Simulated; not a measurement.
# NH3S (triplet): correlated methods under varied settings at distance N1–H4 along a hydrogen transfer = 1.280 Å

What do other methods and options give for NH3S (triplet) at this geometry, and how long do they take?

Program: an electronic-structure code, Gaussian basis. Level of theory: the settings change from run to run. These are calculated values, not measurements.

9 further runs of the same task are left out: 1 for a mislabelled method, 8 that didn't finish.

### Step 1. The geometry

The geometry derives from fragments relaxed apart (PBE0/def2-TZVP) and kept rigid, so it is no stationary point. A hydrogen atom is moved between rigid fragments.

5 atoms, charge 0, spin multiplicity 3.

Atoms are counted from 1 here; the program's logs count them from 0.

Bond lengths: N1–H2 1.012 Å, N1–H3 1.012 Å, N1–H4 1.280 Å. Angles: H2–N1–H3 107.1°, H2–N1–H4 107.1°, H3–N1–H4 107.1°.

Geometry (Å):

```xyz
5
H3NS
N    -1.9845   -0.0116   -0.0181
H    -2.2818    0.9562   -0.0181
H    -2.2818   -0.4139    0.8622
H    -0.7045   -0.0116   -0.0181
S     1.0325   -0.0116   -0.0181
```

### Step 2. BCCD(T) on UHF/6-31G*

in.yaml

```yaml
crystal:
  periodic: [false, false, false]
  atoms:
    - {symbol: N, position_ang: [-1.984519, -0.011611, -0.018071]}
    - {symbol: H, position_ang: [-2.281799, 0.956222, -0.018071]}
    - {symbol: H, position_ang: [-2.281798, -0.413910, 0.862188]}
    - {symbol: H, position_ang: [-0.704519, -0.011611, -0.018072]}
    - {symbol: S, position_ang: [1.032481, -0.011610, -0.018072]}
basis:
  gaussian: {orbitals: "6-31G*"}
magnetization: {spin_polarized: true, initial_magnetization: 2}
correlation: {method: bccd_t, electrons: outside_noble_gas}
```

Launch:

```bash
dft run in.yaml --threads 1 --pin off --events-out ev --progress --plain --max-ram 2393MiB
```

The program printed:

```text
Functional definition: HF
  name "HF"
  cite "Fock, Z. Phys. 61, 126 (1930) doi:10.1007/BF01340294"
  parent pbe
  exchange = exact_x
  correlation = 0
399 factors; integrals over basis functions are off by at most 1.0e-3 eV
mean field evaluation 1: about -12341.3120 eV, gradient 1.7e1 eV
mean field evaluation 2: about -12341.3267 eV, gradient 1.7e1 eV
mean field evaluation 4: about -12342.9384 eV, gradient 2.4e0 eV
mean field evaluation 8: about -12343.0724 eV, gradient 4.5e-1 eV
mean field evaluation 16: about -12343.1204 eV, gradient 2.7e-6 eV
mean field evaluation 32: about -12343.1455 eV, gradient 7.0e-3 eV
mean field evaluation 64: about -12343.1204 eV, gradient 9.9e-4 eV
mean field evaluation 96: about -12343.1204 eV, gradient 2.7e-6 eV
mean field evaluation 128: about -12343.1204 eV, gradient 2.4e-6 eV
mean field evaluation 160: about -12341.4672 eV, gradient 1.1e1 eV
mean field evaluation 192: about -12342.7230 eV, gradient 3.0e-2 eV
mean field evaluation 224: about -12342.7352 eV, gradient 1.7e-1 eV
mean field evaluation 256: about -12342.7270 eV, gradient 1.7e-1 eV
mean field evaluation 288: about -12340.5227 eV, gradient 5.7e-4 eV
mean field evaluation 320: about -12342.7340 eV, gradient 1.3e-1 eV
mean field evaluation 352: about -12343.1454 eV, gradient 2.9e-2 eV
mean field evaluation 384: about -12340.4657 eV, gradient 2.4e0 eV
mean field evaluation 416: about -12342.7216 eV, gradient 2.7e-2 eV
mean field evaluation 448: about -12342.2154 eV, gradient 1.5e0 eV
mean field -12343.14552441 eV, -453.6022315374 hartree, gradient 2.7e-8 eV, S^2 2.067808; 13 other end points of the search recorded, 0 dependent functions left out
determinant -12343.14552441 eV, -453.6022315374 hartree, with singles and doubles -12351.10991705 eV, -453.8949175687 hartree
determinant -12343.12042278 eV, -453.6013090697 hartree, with singles and doubles -12351.08214435 eV, -453.8938969408 hartree
determinant -12342.72004610 eV, -453.5865954981 hartree, with singles and doubles -12350.67247056 eV, -453.8788417065 hartree
determinant -12340.52265855 eV, -453.5058429950 hartree, with singles and doubles -12347.97724893 eV, -453.7797941386 hartree
determinant -12343.14552441 eV, -453.6022315374 hartree, with singles and doubles -12351.11012617 eV, -453.8949252536 hartree
determinant -12343.12042278 eV, -453.6013090697 hartree, with singles and doubles -12351.08313676 eV, -453.8939334111 hartree
determinant -12342.72004610 eV, -453.5865954981 hartree, with singles and doubles -12350.66727517 eV, -453.8786507796 hartree
6 core orbitals not correlated: weight in the atoms' cores, before any rotation towards them, 1.000 or more for the frozen orbitals, at most 0.000 for the correlated occupied ones
reference -12343.14552441 eV, -453.6022315374 hartree; 8, 6 occupied and 26, 28 virtual orbitals, 399 factors
second order -6.96934703 eV of doubles, -0.00000000 eV of singles
cycle   1  -7.95077959 eV  change    1.4e-2 eV  update   6.4e-3
cycle   2  -7.95074075 eV  change    3.9e-5 eV  update   2.5e-3
cycle   3  -7.95000442 eV  change    7.4e-4 eV  update   1.5e-3
cycle   4  -7.94978412 eV  change    2.2e-4 eV  update   7.0e-4
cycle   5  -7.95031138 eV  change   -5.3e-4 eV  update   3.0e-4
cycle   6  -7.95034630 eV  change   -3.5e-5 eV  update   1.4e-4
cycle   7  -7.95031652 eV  change    3.0e-5 eV  update   6.8e-5
cycle   8  -7.95030250 eV  change    1.4e-5 eV  update   4.0e-5
cycle   9  -7.95028883 eV  change    1.4e-5 eV  update   2.7e-5
cycle  10  -7.95028623 eV  change    2.6e-6 eV  update   1.6e-5
perturbative correction -0.18185271 eV, -0.0066829639 hartree
Total energy: -12351.27766335 eV, -453.9010821313 hartree
```

It took 5.5 s on 1 thread of Arm Neoverse V2, shared host.

From the report: ⟨S²⟩ of the determinant 2.068 (pure triplet: 2.00); correlation -8.1321 eV; largest double amplitude 0.05.

### Step 3. NEVPT4(SD)(2,3)/STO-3G

Changes to in.yaml since step 2:

```diff
@@ -9,4 +9,5 @@
 basis:
-  gaussian: {orbitals: "6-31G*"}
-magnetization: {spin_polarized: true, initial_magnetization: 2}
-correlation: {method: bccd_t, electrons: outside_noble_gas}
+  gaussian: {orbitals: STO-3G, fitting: {mean_field: def2-universal-jkfit}}
+magnetization: {spin_polarized: false, initial_magnetization: 2}
+hamiltonian: {pseudopotentials: {relativity: scalar}}
+correlation: {method: fic_nevpt4_sd, electrons: outside_noble_gas, active_space: {window: {electrons: 2, orbitals: 3}}}
```

The command is unchanged.

The program printed:

```text
Functional definition: HF
  name "HF"
  cite "Fock, Z. Phys. 61, 126 (1930) doi:10.1007/BF01340294"
  parent pbe
  exchange = exact_x
  correlation = 0
259 factors; integrals over basis functions are off by at most 8.7e-3 eV
mean field evaluation 1: about -12227.5528 eV, gradient 8.8e0 eV
mean field evaluation 2: about -12228.0955 eV, gradient 2.6e0 eV
mean field evaluation 4: about -12228.4007 eV, gradient 7.6e-1 eV
mean field evaluation 8: about -12228.4090 eV, gradient 1.3e-6 eV
mean field evaluation 16: about -12228.5229 eV, gradient 2.4e-6 eV
mean field evaluation 32: about -12222.4370 eV, gradient 2.3e1 eV
mean field evaluation 64: about -12228.4055 eV, gradient 5.5e-1 eV
mean field -12228.52293415 eV, -449.3899290394 hartree, gradient 1.6e-6 eV, S^2 2.000000; 12 other end points of the search recorded, 0 dependent functions left out
reference -12228.52293415 eV, -449.3899290394 hartree; 14, 12 occupied and 3, 5 virtual orbitals, 259 factors
state -12228.52293415 eV, -449.3899290394 hartree
state -12228.52293415 eV, -449.3899290394 hartree; corrected -12230.51123451 eV, -449.4629977299 hartree
WARN: 1 active orbitals are nearly empty or full. The corrections depend on them more than the energy does, and are more stable in an active space without them
Total energy: -12230.51123451 eV, -449.4629977299 hartree
Relativity: scalar
```

It took 0.75 s on 1 thread of Arm Neoverse V2, shared host.

From the report: 4 determinants; active occupations 1.00, 1.00, 0.00. The report marks this result as in doubt.

### Step 4. MP2 on ROHF/cc-pVDZ

Changes to in.yaml since step 3:

```diff
@@ -9,5 +9,4 @@
 basis:
-  gaussian: {orbitals: STO-3G, fitting: {mean_field: def2-universal-jkfit}}
+  gaussian: {orbitals: cc-pVDZ}
 magnetization: {spin_polarized: false, initial_magnetization: 2}
-hamiltonian: {pseudopotentials: {relativity: scalar}}
-correlation: {method: fic_nevpt4_sd, electrons: outside_noble_gas, active_space: {window: {electrons: 2, orbitals: 3}}}
+correlation: {method: mp2, electrons: all}
```

Launched as before.

The program printed:

```text
Functional definition: HF
  name "HF"
  cite "Fock, Z. Phys. 61, 126 (1930) doi:10.1007/BF01340294"
  parent pbe
  exchange = exact_x
  correlation = 0
462 factors; integrals over basis functions are off by at most 1.1e-3 eV
mean field evaluation 1: about -12340.5847 eV, gradient 3.3e1 eV
mean field evaluation 2: about -12340.6128 eV, gradient 3.3e1 eV
mean field evaluation 4: about -12342.6282 eV, gradient 1.7e1 eV
mean field evaluation 8: about -12343.5496 eV, gradient 5.1e-1 eV
mean field evaluation 16: about -12343.5621 eV, gradient 1.9e-1 eV
mean field evaluation 32: about -12343.7425 eV, gradient 5.3e-1 eV
mean field evaluation 64: about -12343.7310 eV, gradient 4.8e-4 eV
mean field evaluation 96: about -12343.5351 eV, gradient 1.6e-1 eV
mean field evaluation 128: about -12343.7445 eV, gradient 4.9e-2 eV
mean field evaluation 160: about -12343.7310 eV, gradient 1.1e-5 eV
mean field evaluation 192: about -12343.7310 eV, gradient 1.3e-6 eV
mean field evaluation 224: about -12343.5546 eV, gradient 6.1e-1 eV
mean field evaluation 256: about -12343.6135 eV, gradient 1.0e0 eV
mean field evaluation 288: about -12343.7550 eV, gradient 3.0e-6 eV
mean field -12343.75496585 eV, -453.6246280973 hartree, gradient 3.0e-6 eV, S^2 2.000000; 16 other end points of the search recorded, 0 dependent functions left out
mean field evaluation 320: about -12344.0690 eV, gradient 2.3e-2 eV
mean field evaluation 352: about -12343.5193 eV, gradient 4.8e0 eV
mean field evaluation 384: about -12343.8687 eV, gradient 1.6e0 eV
reference -12343.75496585 eV, -453.6246280973 hartree; 14, 12 occupied and 33, 35 virtual orbitals, 462 factors
second order -8.17262009 eV of doubles, -0.12559333 eV of singles
Total energy: -12352.05317926 eV, -453.9295818156 hartree
```

Run time: 3.3 s. Hardware: 1 thread of Arm Neoverse V2, shared host.

### Step 5. CCSDT on ROHF/6-31G

Changes to in.yaml since step 4:

```diff
@@ -9,4 +9,5 @@
 basis:
-  gaussian: {orbitals: cc-pVDZ}
+  gaussian: {orbitals: 6-31G}
 magnetization: {spin_polarized: false, initial_magnetization: 2}
-correlation: {method: mp2, electrons: all}
+correlation: {method: ccsdt, electrons: outside_noble_gas}
+accuracy: high
```

The command is unchanged.

The program printed:

```text
Functional definition: HF
  name "HF"
  cite "Fock, Z. Phys. 61, 126 (1930) doi:10.1007/BF01340294"
  parent pbe
  exchange = exact_x
  correlation = 0
622 factors; integrals over basis functions are off by at most 3.7e-9 eV
mean field evaluation 1: about -12339.9805 eV, gradient 2.6e1 eV
mean field evaluation 2: about -12339.9802 eV, gradient 2.6e1 eV
mean field evaluation 4: about -12341.7040 eV, gradient 5.3e0 eV
mean field evaluation 8: about -12342.0478 eV, gradient 2.3e-1 eV
mean field evaluation 16: about -12342.1035 eV, gradient 1.1e-1 eV
mean field evaluation 32: about -12342.1306 eV, gradient 2.9e-1 eV
mean field evaluation 64: about -12342.1041 eV, gradient 1.9e-4 eV
mean field evaluation 96: about -12342.1041 eV, gradient 2.9e-4 eV
mean field evaluation 128: about -12342.1314 eV, gradient 2.5e-2 eV
mean field evaluation 160: about -12342.1041 eV, gradient 4.5e-8 eV
mean field evaluation 192: about -12342.1041 eV, gradient 3.6e-4 eV
mean field evaluation 224: about -12342.1035 eV, gradient 3.8e-1 eV
mean field evaluation 256: about -12342.1293 eV, gradient 2.8e-1 eV
mean field evaluation 288: about -12340.1781 eV, gradient 9.4e0 eV
mean field evaluation 320: about -12340.1626 eV, gradient 1.6e-1 eV
mean field evaluation 352: about -12339.5001 eV, gradient 1.2e1 eV
mean field evaluation 384: about -12341.9315 eV, gradient 1.0e-1 eV
mean field evaluation 416: about -12335.2825 eV, gradient 4.4e-1 eV
mean field -12342.13207706 eV, -453.5649880343 hartree, gradient 1.7e-8 eV, S^2 2.000000; 15 other end points of the search recorded, 0 dependent functions left out
mean field evaluation 448: about -12342.3564 eV, gradient 1.9e-2 eV
mean field evaluation 480: about -12341.9835 eV, gradient 1.1e0 eV
determinant -12342.13207706 eV, -453.5649880343 hartree, with singles and doubles -12346.86314852 eV, -453.7388517037 hartree
determinant -12342.10414332 eV, -453.5639614884 hartree, with singles and doubles -12346.82703722 eV, -453.7375246380 hartree
determinant -12341.93080561 eV, -453.5575914448 hartree, with singles and doubles -12346.38748349 eV, -453.7213713361 hartree
determinant -12340.16268874 eV, -453.4926143484 hartree, with singles and doubles -12345.28697042 eV, -453.6809282268 hartree
determinant -12342.13207706 eV, -453.5649880343 hartree, with singles and doubles -12346.86717309 eV, -453.7389996039 hartree
determinant -12342.10414332 eV, -453.5639614884 hartree, with singles and doubles -12346.83429704 eV, -453.7377914312 hartree
determinant -12341.93080561 eV, -453.5575914448 hartree, with singles and doubles -12346.38421740 eV, -453.7212513097 hartree
mean field evaluation 512: about -12341.9418 eV, gradient 3.2e0 eV
6 core orbitals not correlated: weight in the atoms' cores, before any rotation towards them, 1.000 or more for the frozen orbitals, at most 0.000 for the correlated occupied ones
reference -12342.13207706 eV, -453.5649880343 hartree; 8, 6 occupied and 14, 16 virtual orbitals, 622 factors
second order -4.06076737 eV of doubles, -0.06064322 eV of singles
cycle   1  -4.42259378 eV  change   -3.0e-1 eV  update   6.9e-2
cycle   2  -4.70207115 eV  change   -2.8e-1 eV  update   3.3e-2
cycle   3  -4.79890746 eV  change   -9.7e-2 eV  update   2.4e-2
cycle   4  -4.80469166 eV  change   -5.8e-3 eV  update   1.5e-2
cycle   5  -4.81663859 eV  change   -1.2e-2 eV  update   1.2e-2
cycle   6  -4.82435180 eV  change   -7.7e-3 eV  update   6.6e-3
cycle   7  -4.82477818 eV  change   -4.3e-4 eV  update   3.5e-3
cycle   8  -4.82685287 eV  change   -2.1e-3 eV  update   2.1e-3
cycle   9  -4.82782458 eV  change   -9.7e-4 eV  update   9.9e-4
cycle  10  -4.82758952 eV  change    2.4e-4 eV  update   4.8e-4
cycle  11  -4.82777508 eV  change   -1.9e-4 eV  update   3.0e-4
cycle  12  -4.82783782 eV  change   -6.3e-5 eV  update   1.8e-4
cycle  13  -4.82785610 eV  change   -1.8e-5 eV  update   1.3e-4
cycle  14  -4.82789989 eV  change   -4.4e-5 eV  update   6.5e-5
cycle  15  -4.82788661 eV  change    1.3e-5 eV  update   2.8e-5
cycle  16  -4.82788755 eV  change   -9.4e-7 eV  update   1.5e-5
cycle  17  -4.82789139 eV  change   -3.8e-6 eV  update   6.1e-6
cycle  18  -4.82789354 eV  change   -2.1e-6 eV  update   2.3e-6
cycle  19  -4.82789453 eV  change   -9.9e-7 eV  update   1.2e-6
cycle  20  -4.82789424 eV  change    2.9e-7 eV  update   6.7e-7
cycle  21  -4.82789368 eV  change    5.6e-7 eV  update   3.1e-7
cycle  22  -4.82789339 eV  change    2.9e-7 eV  update   1.6e-7
cycle  23  -4.82789338 eV  change    1.6e-8 eV  update   8.4e-8
cycle  24  -4.82789339 eV  change   -1.2e-8 eV  update   5.1e-8
cycle  25  -4.82789344 eV  change   -5.4e-8 eV  update   3.6e-8
cycle  26  -4.82789342 eV  change    1.8e-8 eV  update   2.5e-8
cycle  27  -4.82789344 eV  change   -1.7e-8 eV  update   1.4e-8
cycle  28  -4.82789344 eV  change   -4.0e-9 eV  update   1.1e-8
cycle  29  -4.82789344 eV  change    4.5e-9 eV  update   3.5e-9
cycle  30  -4.82789344 eV  change    2.8e-9 eV  update   1.8e-9
cycle  31  -4.82789343 eV  change    1.6e-9 eV  update  9.3e-10
cycle  32  -4.82789343 eV  change   5.8e-10 eV  update  4.3e-10
Total energy: -12346.95997049 eV, -453.7424098455 hartree
```

Run time: 6.5 s. Hardware: 1 thread of Arm Neoverse V2, shared host.

From the report: correlation -4.8279 eV; T1 0.040; largest double amplitude 0.05.

### Step 6. All runs side by side

 † marks a result that the program doubts.

| level | correlated | functions | energy (eV) | time |
| --- | --- | --- | --- | --- |
| BCCD(T) on UHF/6-31G* | outside noble gas | 40 | -12351.2777 | 5.5 s |
| NEVPT4(SD)(2,3)/STO-3G (relativity set) † | outside noble gas | 17 | -12230.5112 | 0.75 s |
| MP2 on ROHF/cc-pVDZ | all | 47 | -12352.0532 | 3.3 s |
| CCSDT on ROHF/6-31G | outside noble gas | 28 | -12346.9600 | 6.5 s |

### Step 7. What came out

| quantity | value |
| --- | --- |
| runs | 4 |
| quickest | NEVPT4(SD)(2,3)/STO-3G (relativity set) †, 0.75 s |
| slowest | CCSDT on ROHF/6-31G, 6.5 s |

Total energies in different bases, with other cores or another treatment of relativity can't be set against each other. CCSDT on ROHF/6-31G took 9 times as long as NEVPT4(SD)(2,3)/STO-3G (relativity set) †; the jobs differ in more than the method.
